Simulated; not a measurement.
A calculation on rutile CrO2 returned lattice constant a 4.444 Å, lattice parameter c 2.921 Å, equilibrium volume per atom 9.62 Å³/atom, bulk modulus 230 GPa, cohesive energy 5.36 eV/atom, magnetic moment assigned to each Cr site 1.75 μB (not the whole moment per formula unit).

For reference: lattice constant a 4.419 Å (measured, room temperature, not corrected to a static lattice; as tabulated in Hiroi (2015), arXiv:1503.02262); lattice parameter c 2.915 Å (measured, room temperature, no zero-point or thermal correction; as tabulated in Hiroi (2015), arXiv:1503.02262); bulk modulus 242 ± 2 GPa (measured, temperature not stated, not corrected to a static lattice, equation of state from high-pressure X-ray diffraction; as tabulated in Datta et al. (2023), arXiv:2307.04584).

### Question
Which level of theory produced these numbers?
A) PBE
B) LDA
C) r²SCAN
D) PBEsol

### Answer
A, PBE

The others give: LDA 4.353 Å, 2.856 Å, 9.02 Å³/atom, 280 GPa, 6.60 eV/atom, 1.64 μB; r²SCAN 4.404 Å, 2.912 Å, 9.41 Å³/atom, 253 GPa, 5.24 eV/atom, 1.83 μB; PBEsol 4.392 Å, 2.888 Å, 9.28 Å³/atom, 256 GPa, 5.81 eV/atom, 1.70 μB.

Unless a cell is named, each level is at its own relaxed cell (LDA 9.02, PBE 9.62, PBEsol 9.28, r²SCAN 9.41 Å³/atom).

Spin-polarised runs: LDA (parallel moments), r²SCAN (parallel moments), PBEsol (parallel moments), PBE (parallel moments).

The program's density-functional and Hartree–Fock values are scalar-relativistic unless marked +SOC, with PAW data made under PBE.
